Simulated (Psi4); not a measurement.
# CS (carbon monosulfide): HF/cc-pVTZ

Aim: the vertical singlet–triplet gap of CS (carbon monosulfide) at HF/cc-pVTZ, from 2 runs. 

The calculation is run with Psi4 1.11.

7 further runs of the same task are left out: 5 that didn't finish, 2 set aside as unsound or not needed.

**The experiment to reproduce.**

NIST CCCBDB quotes, for the gas: dipole moment 1.98 D.

The runs below are set against these values where they give the same quantity.

### Step 1. Starting point

CS: 2 atoms, total charge 0, spin state singlet. SMILES: `[C-]#[S+]`. Geometry: the measured bond length.

Bond lengths: C1–S2 1.535 Å.

### Step 2. The energy at HF/cc-pVTZ

Input file input.inp:

```
memory 1600 mb

molecule {
  0 1
  C
  S 1 1.534941
  symmetry c1
}

set {
  basis         cc-pVTZ
  puream        true
  e_convergence 1e-09
  d_convergence 1e-08
  scf_type      pk
}

energy("hf")
print_variables()
```

Started as:

```sh
$ psi4 -i input.inp -o input.out -n 1
```

input.out:

```text
[...]
  Running in c1 symmetry.
[...]
  Nuclear repulsion =   33.096394079199136
[...]
  Multiplicity = 1
[...]
  Nalpha       = 11
  Nbeta        = 11
[...]
    Number of basis functions: 64
[...]
   @RHF iter   1:  -435.33507055875015   -6.42811e-01   2.34519e-03 ADIIS/DIIS
[...]
   @RHF iter  10:  -435.35268716284162   -2.84217e-12   1.88205e-09 DIIS
[...]
    Orbital Energies [Eh]
    ---------------------
    Doubly Occupied:
       1A    -91.998969     2A    -11.354024     3A     -9.006257
       4A     -6.686303     5A     -6.685255     6A     -6.685255
       7A     -1.100184     8A     -0.691118     9A     -0.469410
      10A     -0.461945    11A     -0.461945
[...]
  @RHF Final Energy:  -435.35268716284162
   => Energetics <=
    Nuclear Repulsion Energy =             33.0963940791991362
    One-Electron Energy =                -665.6968330084282570
    Two-Electron Energy =                 197.2477517663874664
    Total Energy =                       -435.3526871628416188
[...]
 Multipole Moments:
 ------------------------------------------------------------------------------------
     Multipole            Electronic (a.u.)      Nuclear  (a.u.)        Total (a.u.)
 ------------------------------------------------------------------------------------
 L = 1.  Multiply by 2.5417464519 to convert [e a0] to [Debye]
 Dipole X            :         -0.0000000            0.0000000           -0.0000000
 Dipole Y            :         -0.0000000            0.0000000           -0.0000000
 Dipole Z            :          0.6020139            0.0110540            0.6130678
 Magnitude           :                                                    0.6130678
[...]
```

It took 2.4 s on 1 thread of Intel Xeon 6975P-C (Granite Rapids), shared host; peak memory 0.42 GiB.

### Step 3. The triplet: energy and forces at UHF/cc-pVTZ

Input file job.py:

```python
import psi4

psi4.set_memory('1600 MB')
psi4.set_num_threads(1)
psi4.core.set_output_file('run.log', False)

m = psi4.geometry("""
0 3
C      0.000000     0.000000     0.000000
S      0.000000     0.000000     1.534941
units angstrom
symmetry c1
""")

psi4.set_options({
    'reference': 'uhf',
    'puream': True,
    'e_convergence': 1e-09,
    'd_convergence': 1e-08,
    'scf_type': 'pk',
    'maxiter': 200,
})

e, wfn = psi4.gradient("hf/cc-pVTZ", return_wfn=True)
psi4.oeprop(wfn, "LOWDIN_CHARGES", "MAYER_INDICES", "DIPOLE")
print('gradient / Eh bohr^-1')
print(e.np.round(6))
print(f'energy = {wfn.energy():.10f} Eh')
```

Started as:

```sh
$ python job.py
```

run.log:

```text
[...]
  Running in c1 symmetry.
[...]
  Nuclear repulsion =   33.096394079199136
[...]
  Multiplicity = 3
[...]
  Nalpha       = 12
  Nbeta        = 10
[...]
    Number of basis functions: 64
[...]
   @UHF iter   1:  -435.22233929627419   -5.30080e-01   2.86246e-03 ADIIS/DIIS
[...]
   @UHF iter  18:  -435.26982736869991   -2.22258e-11   2.13509e-09 DIIS
[...]
   @S^2 Observed:                2.376082291E+00
[...]
    Orbital Energies [Eh]
    ---------------------
    Alpha Occupied:
       1A    -91.988599     2A    -11.345147     3A     -8.991598
       4A     -6.675817     5A     -6.673825     6A     -6.660879
       7A     -1.114008     8A     -0.764207     9A     -0.555789
      10A     -0.551877    11A     -0.482791    12A     -0.314925
    Alpha Virtual:
      13A      0.039903    14A      0.214721    15A      0.348025
      16A      0.392318    17A      0.393002    18A      0.419207
      19A      0.469845    20A      0.497495    21A      0.515467
      22A      0.527138    23A      0.533901    24A      0.604398
      25A      0.639386    26A      0.762830    27A      0.869762
[...]
  @UHF Final Energy:  -435.26982736869991
   => Energetics <=
    Nuclear Repulsion Energy =             33.0963940791991362
    One-Electron Energy =                -665.7769484424112534
    Two-Electron Energy =                 197.4107269945121743
    Total Energy =                       -435.2698273686999073
  UHF NO Occupations:
  HONO-2 :   10  A 1.8062923
  HONO-1 :   11  A 1.0000000
[...]
  -Total Gradient:
     Atom            X                  Y                   Z
    ------   -----------------  -----------------  -----------------
       1       -0.000000000000     0.000000000000     0.050234679744
       2        0.000000000000    -0.000000000000    -0.050234679741
[...]
 Multipole Moments:
 ------------------------------------------------------------------------------------
     Multipole            Electronic (a.u.)      Nuclear  (a.u.)        Total (a.u.)
 ------------------------------------------------------------------------------------
 L = 1.  Multiply by 2.5417464519 to convert [e a0] to [Debye]
 Dipole X            :          0.0000000            0.0000000            0.0000000
 Dipole Y            :          0.0000000            0.0000000            0.0000000
 Dipole Z            :         -0.2212147            0.0110540           -0.2101608
 Magnitude           :                                                    0.2101608
[...]
```

The script printed:

```text
gradient / Eh bohr^-1
[[-0.        0.        0.050235]
 [ 0.       -0.       -0.050235]]
energy = -435.2698273687 Eh
```

Run time: 4.8 s. Hardware: 1 thread of Intel Xeon 6975P-C (Granite Rapids), shared host; peak memory 0.42 GiB.

### Step 4. Results

Level: HF/cc-pVTZ.

| quantity | value |
| --- | --- |
| singlet: total energy | -435.35269 Eh |
| singlet: dipole moment | 1.56 D |
| singlet: HOMO energy | -12.57 eV |
| singlet: LUMO energy | 1.67 eV |
| singlet: HOMO–LUMO gap | 14.24 eV |
| triplet: total energy | -435.26983 Eh |
| triplet: dipole moment | 0.53 D |
| triplet: HOMO energy (highest over α and β) | -8.57 eV |
| triplet: LUMO energy (lowest over α and β) | 0.50 eV |
| triplet: ⟨S²⟩ | 2.376 |
| triplet: largest force on an atom | 2.583 eV/Å |
| vertical energy of the triplet above the singlet | 2.255 eV |

At this shape the triplet lies 2.25 eV (218 kJ/mol) above the singlet. At HF/cc-pVTZ: The measured dipole moment is 1.98 D (NIST CCCBDB); the computed value is 0.42 D (21 %) too low. ⟨S²⟩ (triplet) is 2.38 where a pure triplet has 2.00: the reference is spin-contaminated.
